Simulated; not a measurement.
# BH₄ (doublet): wave-function methods side by side at distance B1–H4 along a hydrogen transfer = 1.194 Å, 6-31G, part 2 of 2

Gaussian basis; 6-31G, core rule «outside noble gas», up to 1 orbitals frozen.

**11. CCSDTQ on UHF**

File in.yaml:

```yaml
crystal:
  periodic: [false, false, false]
  atoms:
    - {symbol: B, position_ang: [-0.166306, 0.000000, 0.000000]}
    - {symbol: H, position_ang: [-0.763040, 1.033571, 0.000000]}
    - {symbol: H, position_ang: [-0.763040, -1.033571, 0.000000]}
    - {symbol: H, position_ang: [1.027159, 0.000000, 0.000000]}
    - {symbol: H, position_ang: [2.282694, 0.000000, 0.000000]}
basis:
  gaussian: {orbitals: 6-31G}
magnetization: {spin_polarized: true, initial_magnetization: 1}
correlation: {method: ccsdtq, electrons: outside_noble_gas}
```

Launch:

```
$ dft run in.yaml --threads 1 --pin off --events-out ev --progress --plain --max-ram 2393MiB
```

Output:

```text
Functional definition: HF
  name "HF"
  cite "Fock, Z. Phys. 61, 126 (1930) doi:10.1007/BF01340294"
  parent pbe
  exchange = exact_x
  correlation = 0
382 factors; integrals over basis functions are off by at most 2.0e-7 eV
mean field evaluation 1: about -729.6455 eV, gradient 8.4e0 eV
mean field evaluation 2: about -729.6406 eV, gradient 8.4e0 eV
mean field evaluation 4: about -730.6813 eV, gradient 1.1e0 eV
mean field evaluation 8: about -730.7092 eV, gradient 8.0e-3 eV
mean field evaluation 16: about -730.7126 eV, gradient 4.1e-1 eV
mean field evaluation 32: about -726.6674 eV, gradient 5.2e-1 eV
mean field -730.70922062 eV, -26.8530685655 hartree, gradient 2.6e-6 eV, S^2 0.756373; 1 other end points of the search recorded, 0 dependent functions left out
1 core orbitals not correlated: weight in the atoms' cores, before any rotation towards them, 1.000 or more for the frozen orbitals, at most 0.000 for the correlated occupied ones
reference -730.70922062 eV, -26.8530685655 hartree; 4, 3 occupied and 12, 13 virtual orbitals, 382 factors
second order -1.54122930 eV of doubles, -0.00000000 eV of singles
cycle   1  -1.88346645 eV  change   -3.4e-1 eV  update   4.2e-2
cycle   2  -2.04940871 eV  change   -1.7e-1 eV  update   1.7e-2
cycle   3  -2.05953914 eV  change   -1.0e-2 eV  update   5.3e-3
cycle   4  -2.06155372 eV  change   -2.0e-3 eV  update   1.9e-3
cycle   5  -2.06142332 eV  change    1.3e-4 eV  update   7.6e-4
cycle   6  -2.06139634 eV  change    2.7e-5 eV  update   2.6e-4
cycle   7  -2.06147241 eV  change   -7.6e-5 eV  update   8.7e-5
cycle   8  -2.06146564 eV  change    6.8e-6 eV  update   3.8e-5
cycle   9  -2.06145467 eV  change    1.1e-5 eV  update   1.5e-5
cycle  10  -2.06145948 eV  change   -4.8e-6 eV  update   6.7e-6
cycle  11  -2.06146054 eV  change   -1.1e-6 eV  update   3.1e-6
cycle  12  -2.06146028 eV  change    2.5e-7 eV  update   1.1e-6
cycle  13  -2.06145965 eV  change    6.3e-7 eV  update   4.4e-7
Total energy: -732.77068027 eV, -26.9288258102 hartree
```

Wall time 8.5 s (1 thread of Arm Neoverse V2, shared host).

From the report: ⟨S²⟩ of the determinant 0.756 (pure doublet: 0.75); correlation -2.0615 eV; T1 0.008; largest double amplitude 0.05.

**12. CASSCF and MRCISD+Q, 3 electrons in 3 orbitals**

Changes to in.yaml since step 11:

```diff
@@ -10,3 +10,3 @@
   gaussian: {orbitals: 6-31G}
-magnetization: {spin_polarized: true, initial_magnetization: 1}
-correlation: {method: ccsdtq, electrons: outside_noble_gas}
+magnetization: {spin_polarized: false, initial_magnetization: 1}
+correlation: {method: fic_mrcisd_q, electrons: outside_noble_gas, active_space: {window: {electrons: 3, orbitals: 3}}}
```

The command is unchanged.

Output:

```text
Functional definition: HF
  name "HF"
  cite "Fock, Z. Phys. 61, 126 (1930) doi:10.1007/BF01340294"
  parent pbe
  exchange = exact_x
  correlation = 0
254 factors; integrals over basis functions are off by at most 4.6e-4 eV
mean field evaluation 1: about -729.6281 eV, gradient 9.8e0 eV
mean field evaluation 2: about -729.6232 eV, gradient 9.8e0 eV
mean field evaluation 4: about -730.6346 eV, gradient 1.0e0 eV
mean field evaluation 8: about -730.6532 eV, gradient 2.9e-5 eV
mean field -730.65323899 eV, -26.8510112783 hartree, gradient 1.6e-6 eV, S^2 0.750000; 0 other end points of the search recorded, 0 dependent functions left out
reference -730.65323899 eV, -26.8510112783 hartree; 5, 4 occupied and 12, 13 virtual orbitals, 254 factors
state -731.04977144 eV, -26.8655835771 hartree
contracted CI cycle   1: correlation 0.00000000 eV, 0.0000000000 hartree, residual 9.37e0 eV
contracted CI cycle   2: correlation -1.60350068 eV, -0.0589275629 hartree, residual 1.54e0 eV
contracted CI cycle   3: correlation -1.65044991 eV, -0.0606529154 hartree, residual 3.79e-1 eV
contracted CI cycle   4: correlation -1.65332811 eV, -0.0607586874 hartree, residual 8.66e-2 eV
contracted CI cycle   5: correlation -1.65345959 eV, -0.0607635191 hartree, residual 2.60e-2 eV
contracted CI cycle   6: correlation -1.65347219 eV, -0.0607639821 hartree, residual 7.66e-3 eV
contracted CI cycle   7: correlation -1.65347350 eV, -0.0607640305 hartree, residual 2.26e-3 eV
contracted CI cycle   8: correlation -1.65347361 eV, -0.0607640344 hartree, residual 6.72e-4 eV
state -731.04977144 eV, -26.8655835771 hartree; corrected -732.76103607 eV, -26.9284713922 hartree
state -731.03031187 eV, -26.8648684512 hartree
contracted CI cycle   1: correlation 0.00000000 eV, 0.0000000000 hartree, residual 9.38e0 eV
contracted CI cycle   2: correlation -1.61340023 eV, -0.0592913649 hartree, residual 1.61e0 eV
contracted CI cycle   3: correlation -1.67030592 eV, -0.0613826102 hartree, residual 4.87e-1 eV
contracted CI cycle   4: correlation -1.67576330 eV, -0.0615831655 hartree, residual 1.36e-1 eV
contracted CI cycle   5: correlation -1.67624286 eV, -0.0616007890 hartree, residual 5.51e-2 eV
contracted CI cycle   6: correlation -1.67631633 eV, -0.0616034889 hartree, residual 1.91e-2 eV
contracted CI cycle   7: correlation -1.67632376 eV, -0.0616037620 hartree, residual 6.19e-3 eV
contracted CI cycle   8: correlation -1.67632445 eV, -0.0616037873 hartree, residual 1.87e-3 eV
contracted CI cycle   9: correlation -1.67632451 eV, -0.0616037895 hartree, residual 5.85e-4 eV
state -731.03031187 eV, -26.8648684512 hartree; corrected -732.76976650 eV, -26.9287922296 hartree
state -731.03031187 eV, -26.8648684512 hartree; corrected -732.76976650 eV, -26.9287922296 hartree
state -730.78053301 eV, -26.8556892473 hartree
contracted CI cycle   1: correlation 0.00000000 eV, 0.0000000000 hartree, residual 1.02e1 eV
contracted CI cycle   2: correlation -1.86256604 eV, -0.0684480395 hartree, residual 1.45e0 eV
contracted CI cycle   3: correlation -1.91141158 eV, -0.0702430798 hartree, residual 4.35e-1 eV
contracted CI cycle   4: correlation -1.91564310 eV, -0.0703985856 hartree, residual 1.08e-1 eV
contracted CI cycle   5: correlation -1.91602293 eV, -0.0704125439 hartree, residual 4.11e-2 eV
contracted CI cycle   6: correlation -1.91606426 eV, -0.0704140629 hartree, residual 1.15e-2 eV
contracted CI cycle   7: correlation -1.91606696 eV, -0.0704141621 hartree, residual 3.15e-3 eV
contracted CI cycle   8: correlation -1.91606716 eV, -0.0704141692 hartree, residual 1.02e-3 eV
state -730.78053301 eV, -26.8556892473 hartree; corrected -732.77493988 eV, -26.9289823477 hartree
state -730.78053301 eV, -26.8556892473 hartree; corrected -732.77493988 eV, -26.9289823477 hartree
the orbitals are reached from a further start. From the first start the search ends at -731.04977127 eV, -26.8655835707 hartree
WARN: the results are in doubt because another end's mean lies 0.269 eV lower, and its corrected mean 0.014 eV higher
Total energy: -732.77493988 eV, -26.9289823477 hartree
In doubt: another end's mean lies 0.269 eV lower, and its corrected mean 0.014 eV higher
```

Run time: 0.57 s. Hardware: 1 thread of Arm Neoverse V2, shared host.

From the report: 4 determinants; active occupations 1.99, 1.00, 0.01. Mind the lines of doubt at the end of the log.

**13. CASSCF and NEVPT2, 3 electrons in 3 orbitals**

Changes to in.yaml since step 12:

```diff
@@ -11,2 +11,2 @@
 magnetization: {spin_polarized: false, initial_magnetization: 1}
-correlation: {method: fic_mrcisd_q, electrons: outside_noble_gas, active_space: {window: {electrons: 3, orbitals: 3}}}
+correlation: {method: sc_nevpt2, electrons: outside_noble_gas, active_space: {window: {electrons: 3, orbitals: 3}}}
```

Launched as before.

Output:

```text
Functional definition: HF
  name "HF"
  cite "Fock, Z. Phys. 61, 126 (1930) doi:10.1007/BF01340294"
  parent pbe
  exchange = exact_x
  correlation = 0
254 factors; integrals over basis functions are off by at most 4.6e-4 eV
mean field evaluation 1: about -729.6281 eV, gradient 9.8e0 eV
mean field evaluation 2: about -729.6232 eV, gradient 9.8e0 eV
mean field evaluation 4: about -730.6346 eV, gradient 1.0e0 eV
mean field evaluation 8: about -730.6532 eV, gradient 2.9e-5 eV
mean field -730.65323899 eV, -26.8510112783 hartree, gradient 1.6e-6 eV, S^2 0.750000; 0 other end points of the search recorded, 0 dependent functions left out
reference -730.65323899 eV, -26.8510112783 hartree; 5, 4 occupied and 12, 13 virtual orbitals, 254 factors
state -731.04977144 eV, -26.8655835771 hartree
state -731.04977144 eV, -26.8655835771 hartree; corrected -732.33025520 eV, -26.9126404875 hartree
state -731.03031187 eV, -26.8648684512 hartree
state -731.03031187 eV, -26.8648684512 hartree; corrected -732.30051684 eV, -26.9115476226 hartree
state -731.04977144 eV, -26.8655835771 hartree; corrected -732.33025520 eV, -26.9126404875 hartree
state -730.78053301 eV, -26.8556892473 hartree
state -730.78053301 eV, -26.8556892473 hartree; corrected -732.25662246 eV, -26.9099345340 hartree
state -731.04977144 eV, -26.8655835771 hartree; corrected -732.33025520 eV, -26.9126404875 hartree
2 active orbitals were swapped for others, from the solution at -731.03031169 eV, -26.8648684445 hartree to that at -731.04977127 eV, -26.8655835707 hartree; typed "places" are swapped only where nearly empty or full, and so, without "given_window_search", are "orbital_numbers", "shells" and a window whose orbitals a file names under [Active]
Total energy: -732.33025520 eV, -26.9126404875 hartree
```

Run time: 0.18 s. Hardware: 1 thread of Arm Neoverse V2, shared host.

From the report: 9 determinants; active occupations 1.98, 1.00, 0.02.

**14. CASSCF and MRCISD+Q, 7 electrons in 8 orbitals**

Changes to in.yaml since step 13:

```diff
@@ -11,2 +11,2 @@
 magnetization: {spin_polarized: false, initial_magnetization: 1}
-correlation: {method: sc_nevpt2, electrons: outside_noble_gas, active_space: {window: {electrons: 3, orbitals: 3}}}
+correlation: {method: fic_mrcisd_q, electrons: outside_noble_gas, active_space: {window: {electrons: 7, orbitals: 8}, shells: [{species: B, l: s, shell: 2}, {species: B, l: p, shell: 2}, {species: H, l: s, shell: 1}]}}
```

Same command.

Output:

```text
Functional definition: HF
  name "HF"
  cite "Fock, Z. Phys. 61, 126 (1930) doi:10.1007/BF01340294"
  parent pbe
  exchange = exact_x
  correlation = 0
382 factors; integrals over basis functions are off by at most 2.0e-7 eV
mean field evaluation 1: about -729.6281 eV, gradient 9.8e0 eV
mean field evaluation 2: about -729.6232 eV, gradient 9.8e0 eV
mean field evaluation 4: about -730.6346 eV, gradient 1.0e0 eV
mean field evaluation 8: about -730.6533 eV, gradient 2.9e-5 eV
mean field -730.65326162 eV, -26.8510121100 hartree, gradient 1.6e-6 eV, S^2 0.750000; 0 other end points of the search recorded, 0 dependent functions left out
reference -730.65326162 eV, -26.8510121100 hartree; 5, 4 occupied and 12, 13 virtual orbitals, 382 factors
state -732.05808014 eV, -26.9026382384 hartree
contracted CI cycle   1: correlation 0.00000000 eV, 0.0000000000 hartree, residual 6.06e0 eV
contracted CI cycle   2: correlation -0.65634771 eV, -0.0241203335 hartree, residual 1.48e0 eV
contracted CI cycle   3: correlation -0.69394122 eV, -0.0255018695 hartree, residual 2.66e-1 eV
contracted CI cycle   4: correlation -0.69528840 eV, -0.0255513772 hartree, residual 6.56e-2 eV
contracted CI cycle   5: correlation -0.69535251 eV, -0.0255537336 hartree, residual 1.25e-2 eV
contracted CI cycle   6: correlation -0.69535508 eV, -0.0255538279 hartree, residual 2.81e-3 eV
contracted CI cycle   7: correlation -0.69535519 eV, -0.0255538321 hartree, residual 6.06e-4 eV
state -732.05808014 eV, -26.9026382384 hartree; corrected -732.76327385 eV, -26.9285536293 hartree
Total energy: -732.76327385 eV, -26.9285536293 hartree
Checks for a lower state left out: starts, orbital_swaps
```

Wall time 2.1 s (1 thread of Arm Neoverse V2, shared host).

From the report: 990 determinants; active occupations 1.98, 1.98, 1.98, 1.00, 0.02, 0.02, 0.02, 0.01.

**15. CASSCF and NEVPT2, 7 electrons in 8 orbitals**

Changes to in.yaml since step 14:

```diff
@@ -11,2 +11,2 @@
 magnetization: {spin_polarized: false, initial_magnetization: 1}
-correlation: {method: fic_mrcisd_q, electrons: outside_noble_gas, active_space: {window: {electrons: 7, orbitals: 8}, shells: [{species: B, l: s, shell: 2}, {species: B, l: p, shell: 2}, {species: H, l: s, shell: 1}]}}
+correlation: {method: sc_nevpt2, electrons: outside_noble_gas, active_space: {window: {electrons: 7, orbitals: 8}, shells: [{species: B, l: s, shell: 2}, {species: B, l: p, shell: 2}, {species: H, l: s, shell: 1}]}}
```

Launched as before.

Output:

```text
Functional definition: HF
  name "HF"
  cite "Fock, Z. Phys. 61, 126 (1930) doi:10.1007/BF01340294"
  parent pbe
  exchange = exact_x
  correlation = 0
382 factors; integrals over basis functions are off by at most 2.0e-7 eV
mean field evaluation 1: about -729.6281 eV, gradient 9.8e0 eV
mean field evaluation 2: about -729.6232 eV, gradient 9.8e0 eV
mean field evaluation 4: about -730.6346 eV, gradient 1.0e0 eV
mean field evaluation 8: about -730.6533 eV, gradient 2.9e-5 eV
mean field -730.65326162 eV, -26.8510121100 hartree, gradient 1.6e-6 eV, S^2 0.750000; 0 other end points of the search recorded, 0 dependent functions left out
reference -730.65326162 eV, -26.8510121100 hartree; 5, 4 occupied and 12, 13 virtual orbitals, 382 factors
state -732.05808014 eV, -26.9026382384 hartree
state -732.05808014 eV, -26.9026382384 hartree; corrected -732.57733922 eV, -26.9217206575 hartree
Total energy: -732.57733922 eV, -26.9217206575 hartree
Checks for a lower state left out: starts, orbital_swaps
```

Run time: 1.5 s. Hardware: 1 thread of Arm Neoverse V2, shared host.

From the report: 990 determinants; active occupations 1.98, 1.98, 1.98, 1.00, 0.02, 0.02, 0.02, 0.01.

**16. Natural occupations**

Natural occupations of the CASSCF valence state about the gap (report; correlated orbitals 1 to 8): 1.980, 1.979, 1.978, 1.000, 0.020, 0.018, 0.017, 0.009. The count of effectively unpaired electrons, Σ n²(2 − n)², is 1.01; a single determinant of this spin has 1.

**17. The ladder**

The yardstick is UCCSDTQ, where the cluster series has nearly closed. Rows without a time come out of other runs: HF, MP2 and CCSD of CCSD(T), CCSDT of CCSDT(Q), CASSCF and MRCISD of the multireference runs. The times of RCCSD(T), UCCSD(T) include forces.

Differences are taken before rounding.

```
          method  energy from the lowest RHF (meV)  from UCCSDTQ (meV)    time
             RHF                               0.0             +2117.4        
             UHF                             -56.0             +2061.5        
            RMP2                           -1587.9              +529.5        
            UMP2                           -1597.2              +520.3        
            CISD                           -2031.9               +85.6  0.27 s
           RCCSD                           -2083.5               +33.9        
           UCCSD                           -2084.0               +33.5        
        RCCSD(T)                           -2108.6                +8.9   0.3 s
        UCCSD(T)                           -2108.6                +8.8  0.27 s
         BCCD(T)                           -2108.6                +8.9   0.3 s
          RCCSDT                           -2116.8                +0.7        
          UCCSDT                           -2116.8                +0.6        
          CISDTQ                           -2116.3                +1.1  0.81 s
       RCCSDT(Q)                           -2117.3                +0.1   1.7 s
       UCCSDT(Q)                           -2117.3                +0.1   1.5 s
         RCCSDTQ                           -2117.4                 0.0   8.5 s
         UCCSDTQ                           -2117.4                   0   8.5 s
     CASSCF pair                            -396.5             +1720.9        
     NEVPT2 pair                           -1677.0              +440.4  0.18 s
  CASSCF valence                           -1404.8              +712.6        
  NEVPT2 valence                           -1924.1              +193.3   1.5 s
  MRCISD valence                           -2100.2               +17.2        
MRCISD+Q valence                           -2110.0                +7.4   2.1 s
```

Among the levels timed on like hardware and quicker than the yardstick, those that no quicker one beats, quickest first: NEVPT2 pair (0.18 s, +440.4 meV); UCCSD(T) (0.27 s, +8.8 meV); CISDTQ (0.81 s, +1.1 meV); UCCSDT(Q) (1.5 s, +0.1 meV). Runs this short are mostly start-up, so their order is noise.

Not comparable, so not listed: CASSCF and MRCISD+Q, 3 electrons in 3 orbitals (they don't share determinant, frozen orbitals or solution with the rows shown, or repeat one).

**18. Summary of results**

The summary covers parts 1 to 2.

| quantity | value |
| --- | --- |
| UCCSDTQ below the RHF energy | -2.1174 eV |
| RMP2 from UCCSDTQ | +529.5 meV |
| UMP2 from UCCSDTQ | +520.3 meV |
| RCCSD from UCCSDTQ | +33.9 meV |
| RCCSD(T) from UCCSDTQ | +8.9 meV |
| UCCSD(T) from UCCSDTQ | +8.8 meV |
| RCCSDT(Q) from UCCSDTQ | +0.1 meV |
| UCCSDT(Q) from UCCSDTQ | +0.1 meV |
| NEVPT2 pair from UCCSDTQ | +440.4 meV |
| NEVPT2 valence from UCCSDTQ | +193.3 meV |
| MRCISD+Q valence from UCCSDTQ | +7.4 meV |
| levels within 1 kcal/mol (43 meV) | RCCSD, UCCSD, RCCSD(T), UCCSD(T), BCCD(T), RCCSDT, UCCSDT, CISDTQ, RCCSDT(Q), UCCSDT(Q), RCCSDTQ, MRCISD valence, MRCISD+Q valence |
| T1 diagnostic | 0.016 |
| effectively unpaired electrons | 1.01 |

What this shows: RCCSD(T) misses by +8.9 meV, 0.4 % of the correlation energy. One determinant dominates. Of the multireference levels listed MRCISD+Q valence comes nearest in total energy (+7.4 meV), which doesn't show that its space is the better one. These misses are within one basis, not against nature; the frozen cores of restricted and unrestricted runs differ, which can shift their rows.
